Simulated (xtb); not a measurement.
xtb input (GFN2-xTB):

```bash
xtb mol.xyz --gfn 2 --ohess tight --chrg 1 --uhf 0
```
mol.xyz:
```
10

C      1.17783502     0.39156242    -0.11477657
C     -0.35744630     0.49521314    -0.09269472
S     -1.12514929    -1.13298733    -0.06801580
H     -2.35162183    -0.75248174    -0.06421612
H     -0.63790883     1.09349232     0.76524876
H     -0.65051803     1.09586274    -0.98449096
H      1.63289470     1.34657695    -0.11334838
H      1.53708780    -0.13879903     0.80222760
H      1.50718050    -0.16020345    -0.98319115
H     -0.65621222    -2.19456882     0.73374299
```

Output:

```
           -------------------------------------------------
          |                Calculation Setup                |
           -------------------------------------------------

           -------------------------------------------------
          |                 G F N 2 - x T B                 |
           -------------------------------------------------

        Reference                      10.1021/acs.jctc.8b01176
      * Hamiltonian:
        H0-scaling (s, p, d)           1.850000    2.230000    2.230000
        zeta-weighting                 0.500000
      * Dispersion:
        s8                             2.700000
        a1                             0.520000
        a2                             5.000000
        s9                             5.000000
      * Repulsion:
        kExp                           1.500000    1.000000
        rExp                           1.000000
      * Coulomb:
        alpha                          2.000000
        third order                    shell-resolved
        anisotropic                    true
        a3                             3.000000
        a5                             4.000000
        cn-shift                       1.200000
        cn-exp                         4.000000
        max-rad                        5.000000

          ...................................................
          :                      SETUP                      :
          :.................................................:
          :  # basis functions                  25          :
          :  # atomic orbitals                  24          :
          :  # shells                           14          :
          :  # electrons                        20          :
          :  max. iterations                   250          :
          :  Hamiltonian                  GFN2-xTB          :
          :  restarted?                      false          :
          :  GBSA solvation                  false          :
          :  PC potential                    false          :
          :  electronic temp.          300.0000000     K    :
          :  accuracy                    1.0000000          :
          :  -> integral cutoff          0.2500000E+02      :
          :  -> integral neglect         0.1000000E-07      :
          :  -> SCF convergence          0.1000000E-05 Eh   :
          :  -> wf. convergence          0.1000000E-03 e    :
          :  Broyden damping             0.4000000          :
          :  net charge                          1          :
          :  unpaired electrons                  0          :
          ...................................................

 iter      E             dE          RMSdq      gap      omega  full diag
   1    -10.6905570 -0.106906E+02  0.361E+00    5.18       0.0  T
   2    -10.7010015 -0.104445E-01  0.208E+00    5.08       1.0  T
   3    -10.7026831 -0.168156E-02  0.842E-01    4.81       1.0  T
   4    -10.7028052 -0.122100E-03  0.306E-01    4.72       1.0  T
   5    -10.7029416 -0.136454E-03  0.815E-02    4.72       1.0  T
   6    -10.7029438 -0.219310E-05  0.363E-02    4.73       1.0  T
[...]
     #   Z          #   Z                                           value/Å
     1   6 C        2   6 C                                       1.5111011 (max)
     3  16 S        4   1 H                                       1.3528617
     2   6 C        5   1 H                                       1.0882967
     2   6 C        6   1 H                                       1.0899973
     1   6 C        7   1 H                                       1.0881169
     1   6 C        8   1 H                                       1.0873569
     1   6 C        9   1 H                                       1.0870631 (min)
     3  16 S       10   1 H                                       1.3536700

 * 3 distinct bonds (by element types)

   Z      Z             #   av. dist./Å        max./Å        min./Å
   1 H    6 C           5     1.0881662     1.0899973     1.0870631
   6 C    6 C           1     1.5111011     1.5111011     1.5111011
   1 H   16 S           2     1.3532659     1.3536700     1.3528617

           -------------------------------------------------
          |               Frequency Printout                |
           -------------------------------------------------
 projected vibrational frequencies (cm⁻¹)
eigval :       -0.00    -0.00     0.00     0.00     0.00     0.00
eigval :      137.67   235.29   278.96   603.46   707.90   744.42
eigval :      825.38   992.22  1041.32  1083.51  1093.28  1198.93
eigval :     1220.86  1398.28  1417.66  1462.86  1466.38  2283.26
eigval :     2295.38  3010.29  3017.96  3050.02  3056.80  3063.00
 reduced masses (amu)
   1: 18.94   2: 14.87   3: 26.25   4: 18.33   5: 10.83   6: 12.37   7:  2.34   8:  2.67
   9: 13.65  10: 15.49  11:  1.76  12:  2.95  13:  2.80  14:  5.28  15:  3.70  16:  2.02
  17:  8.21  18:  3.38  19:  2.99  20:  2.19  21:  2.66  22:  1.50  23:  1.63  24:  1.85
  25:  2.01  26:  1.58  27:  1.95  28:  1.94  29:  1.66  30:  1.61
 IR intensities (km·mol⁻¹)
   1:  6.36   2:  9.57   3: 10.95   4: 16.52   5:  6.41   6: 10.90   7: 37.81   8:  1.99
   9:  0.28  10:  2.52  11: 10.29  12:  4.43  13: 16.45  14: 28.27  15:  1.61  16:  1.36
  17:  0.16  18:  0.92  19: 20.42  20: 31.58  21:  7.71  22: 21.60  23: 13.37  24: 30.14
  25: 35.51  26:  3.28  27:  1.58  28:  1.56  29:  4.58  30:  2.79
 Raman intensities (Ä⁴*amu⁻¹)
   1:  0.00   2:  0.00   3:  0.00   4:  0.00   5:  0.00   6:  0.00   7:  0.00   8:  0.00
   9:  0.00  10:  0.00  11:  0.00  12:  0.00  13:  0.00  14:  0.00  15:  0.00  16:  0.00
  17:  0.00  18:  0.00  19:  0.00  20:  0.00  21:  0.00  22:  0.00  23:  0.00  24:  0.00
  25:  0.00  26:  0.00  27:  0.00  28:  0.00  29:  0.00  30:  0.00
 output can be read by thermo (or use thermo option).
 writing <g98.out> molden fake output.
 recommended (thermochemical) frequency scaling factor: 1.0
           -------------------------------------------------
          |             Thermodynamic Functions             |
           -------------------------------------------------

c1  symmetry found (for desy threshold:  0.10E+00) used in thermo

          ...................................................
          :                      SETUP                      :
          :.................................................:
          :  # frequencies                          24      :
          :  # imaginary freq.                       0      :
          :  linear?                             false      :
          :  only rotor calc.                    false      :
          :  symmetry                               c1      :
          :  rotational number                       1      :
          :  scaling factor                  1.0000000      :
          :  rotor cutoff                   50.0000000 cm⁻¹ :
          :  imag. cutoff                  -20.0000000 cm⁻¹ :
          :.................................................:

    mode    ω/cm⁻¹     T·S(HO)/kcal·mol⁻¹    T·S(FR)/kcal·mol⁻¹   T·S(vib)
   ------------------------------------------------------------------------
       1    137.67    -0.84554 ( 98.29%)    -0.75602 (  1.71%)    -0.84401
Note: The following floating-point exceptions are signalling: IEEE_UNDERFLOW_FLAG IEEE_DENORMAL
normal termination of xtb
       2    235.29    -0.54807 ( 99.80%)    -0.59745 (  0.20%)    -0.54817
       3    278.96    -0.45916 ( 99.90%)    -0.54706 (  0.10%)    -0.45925
   ------------------------------------------------------------------------

   temp. (K)  partition function   enthalpy   heat capacity  entropy
                                   cal/mol     cal/K/mol   cal/K/mol   J/K/mol
 298.15  VIB   4.87                 1402.257     10.674      7.845
         ROT  0.345E+05              888.752      2.981     23.744
         INT  0.168E+06             2291.010     13.655     31.589
         TR   0.485E+27             1481.254      4.968     38.330
         TOT                        3772.2637    18.6227    69.9191   292.5416

       T/K    H(0)-H(T)+PV         H(T)/Eh          T*S/Eh         G(T)/Eh
   ------------------------------------------------------------------------
    298.15    0.601148E-02    0.873081E-01    0.332208E-01    0.540872E-01
   ------------------------------------------------------------------------

         :::::::::::::::::::::::::::::::::::::::::::::::::::::
         ::                  THERMODYNAMIC                  ::
         :::::::::::::::::::::::::::::::::::::::::::::::::::::
         :: total free energy         -10.567430284211 Eh   ::
         ::.................................................::
         :: total energy              -10.621517520858 Eh   ::
         :: zero point energy           0.081296578807 Eh   ::
         :: G(RRHO) w/o ZPVE           -0.027209342160 Eh   ::
         :: G(RRHO) contrib.            0.054087236647 Eh   ::
         :::::::::::::::::::::::::::::::::::::::::::::::::::::

optimized geometry written to: xtbopt.xyz

           -------------------------------------------------
          | TOTAL ENERGY              -10.621517520858 Eh   |
          | TOTAL ENTHALPY            -10.534209457187 Eh   |
          | TOTAL FREE ENERGY         -10.567430284211 Eh   |
          | GRADIENT NORM               0.000120244522 Eh/α |
          | HOMO-LUMO GAP               5.106402073765 eV   |
           -------------------------------------------------

------------------------------------------------------------------------
------------------------------------------------------------------------
 total:
 SCF:
 ANC optimizer:
 analytical hessian:
```

It need not be the lowest isomer of its formula.
